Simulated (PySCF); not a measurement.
# cis-2,trans-4-hexadiene (C6H10): geometry, electronic excitations

What electronic excitations should cis-2,trans-4-hexadiene (C6H10) (`C/C=C\C=C\C`) show?

Computed with PySCF 2.14.0, with density-fitted response routines of our own, on a single molecule in the gas phase. Atoms are numbered from 0 throughout.

### Step 1. The molecule as given

16 atoms, charge 0, multiplicity 1; geometry from: MMFF94s. The atoms were then displaced at random by about 0.03 Å, so the start is not that level's minimum.

Bonds of the start (Å): C0–C1 1.53, C1–C2 1.30, C2–C3 1.57, C3–C4 1.23, C4–C5 1.48, C0–H6 1.10, C0–H7 1.09, C0–H8 0.99, C1–H9 1.08, C2–H10 1.08, C3–H11 1.11, C4–H12 1.13, C5–H13 1.09, C5–H14 1.14, C5–H15 1.08.

### Step 2. Relaxing the molecule at PBE0-D3(BJ)/def2-SVP

Job settings and geometry (Å):

```
{"job": {"xc": "PBE0", "basis": "def2-SVP", "d3": "d3bj", "grid": 1, "shake": 0.03, "kind": "geom"}, "charge": 0, "multiplicity": 1}
C     -2.471350    -0.988780     0.233690
C     -2.054290     0.443540    -0.124330
C     -0.831000     0.883490    -0.237440
C      0.524610     0.114590    -0.010080
C      1.649380     0.604660    -0.146250
C      2.899430    -0.146200     0.091630
H     -3.112630    -1.303020    -0.602330
H     -3.116160    -0.847640     1.099820
H     -1.740500    -1.616590     0.470670
H     -2.833310     1.177170    -0.280830
H     -0.644240     1.928700    -0.447020
H      0.331350    -0.937370     0.283360
H      1.707060     1.702360    -0.405630
H      3.446510     0.293680     0.929580
H      2.694600    -1.236470     0.360080
H      3.516180    -0.106070    -0.789450
```

Started as:

```console
> OMP_NUM_THREADS=1 python probes_run.py task.json out
```

The driver reads the jobs from task.json and runs them one after another.

**Question.** This job is followed by: TDDFT PBE0/aug-cc-pVDZ, vertical, gas phase, core orbitals frozen in the response; TDDFT PBE0/6-31+G*, vertical, gas phase, core orbitals frozen in the response. What will the session give for the following? rotational constants (main isotopes); lowest singlet (PBE0/aug-cc-pVDZ); brightest single state of those computed; lowest triplet; range of the lowest singlet.

**Answer**, as computed:

| quantity | value |
| --- | --- |
| rotational constants (main isotopes) | 11.10, 1.47, 1.32 GHz |
| lowest singlet (PBE0/aug-cc-pVDZ) | 5.26 eV (236 nm), f = 0.000 |
| brightest single state of those computed | state 2, 5.44 eV, f = 0.782 |
| lowest triplet | 3.03 eV |
| range of the lowest singlet | 5.26 to 5.51 eV |

**Reading.** The start was shaken at random, so part of the energy gained undoes that. Relaxing lowered the energy by 1.135 eV in 10 steps; the close pair that moved most is C2–C3, from 1.575 to 1.452 Å. The first singlet state (HOMO→LUMO+1 0.94) lies at 5.26 eV and is dark; of the 10 states computed, the strongest absorption comes from state 2 at 5.44 eV. The lowest triplet lies 2.23 eV below the lowest singlet (triplets in Tamm-Dancoff, singlets in full TDDFT). The dipole moment, 0.35 D, compares with 0.31 D measured (one conformer here). The lowest singlet runs from 5.26 eV (PBE0/aug-cc-pVDZ) to 5.51 eV (PBE0/6-31+G*), while the orbital gap spans 5.63 to 5.66 eV. The lowest state need not be the same one in every run.

**Sources of the measured values.**

Muller, Mokrushina, Arlt, J. Chem. Eng. Data 57 (2012) 1231, supporting information reports: dipole moment (phase not stated) 0.309 D.

Wall time of the runs with 16 atoms in the input: TDDFT PBE0/6-31+G*, 14 s; TDDFT PBE0/aug-cc-pVDZ, 31 s; PBE0-D3(BJ)/def2-SVP geometry optimisation, 68 s. They ran on one thread of Arm Neoverse V1. The times give a sense of scale, and aren't a controlled comparison. The hosts were shared, so the times are rough.
